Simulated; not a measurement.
According to DFT-PBEsol with PAW potentials, SrVO$_{3}$ in the cubic perovskite structure (Pm-3m) relaxes to a = 3.809 Å. Sr has 12 nearest neighbours from 2.69 Å (cuboctahedral); V has 6 nearest neighbours from 1.90 Å (octahedral). Against the elements it lies at -2.83 eV/atom, with no fitted shifts.

Electronic character: metallic (no gap). Gap from PBEsol with spin–orbit coupling: none (metallic). The magnetic state found is non-magnetic (starting moments vanished).

An equation-of-state fit gives a bulk modulus of 2000 kbar. The relaxed-ion elastic constants in GPa are C11 = 356, C12 = 122, C44 = 121. The elastic constants imply a Debye temperature near 685 K.

Measured, for comparison: a (Å) 3.842 [temperature not stated; as given in Samuel D. Marks, Lin Lin, Peng Zuo et al., Physical Review Materials (2021), arXiv:2103.05797] against 3.809. The calculation is for a static lattice.

The cell was relaxed with PBEsol under the symmetry of its start. The workflow began spin-polarised and lost its moments. No Hubbard U is applied. The compound may be a true metal, but semilocal functionals without U, or a wrong spin order, can also close a gap. As this level gives no gap, shear constants depend on the k-mesh and smearing (Fermi–Dirac, 0.1 eV here). The references are the lowest solids computed at this level, not always the standard phases (solids in place of the gases). Spin–orbit coupling is left out wherever it is not named.

Potentials: the later of the program's two PAW sets.
